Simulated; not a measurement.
According to DFT-r²SCAN with PAW potentials, Ti in the hcp (Mg type) structure (P6_3/mmc) relaxes to a = 2.935 Å, c = 4.642 Å. Ti has 12 nearest neighbours from 2.87 Å (anticuboctahedral).

Electronic character: metallic (no gap).

The bulk modulus is 117 GPa. The relaxed-ion elastic constants in GPa are C11 = 178, C12 = 98.2, C13 = 76.0, C33 = 196, C44 = 47.7. The elastic constants imply a Debye temperature near 411 K. The highest mode at Γ lies at 182 cm⁻¹.

Measured, for comparison: V (Å³/atom) 17.50 [static lattice; 0 K; as given in K. Lejaeghere, V. Van Speybroeck, G. Van Oost et al., Critical reviews in solid state and materials sciences (2013), arXiv:1204.2733] against 17.31; B₀ (GPa) 108 [static lattice; 0 K; as given in Vázquez-Parga, Fernández-Martínez, Viñes, J. Chem. Theory Comput. (2023), doi:10.1021/acs.jctc.3c00612] against 117; C11 (GPa) 176 [0 K or low temperature; 4 K; as given in Alberto Ferrari, Malte Schröder, Yury Lysogorskiy et al., Modelling and Simulation in Materials Science and Engineering (2019), arXiv:1905.01197] against 178. The calculation is for a static lattice.

The cell was relaxed with r²SCAN under the symmetry of its start; of distortions, only those at the zone centre were tested. No spin polarisation was allowed. As this level gives no gap, shear constants depend on the k-mesh and smearing (Fermi–Dirac, 0.1 eV here). As this level gives no gap, phonon frequencies hold no LO–TO term and depend on the k-mesh and smearing (Fermi–Dirac, 0.1 eV here). Axis ratios of metals converge slowly with the k-mesh, so a and c are less sure than the volume.

Potentials: the earlier of the program's two PAW sets. The files were generated under PBE; for other functionals the program regenerates the frozen cores, and for LDA and PBEsol the local potential too.
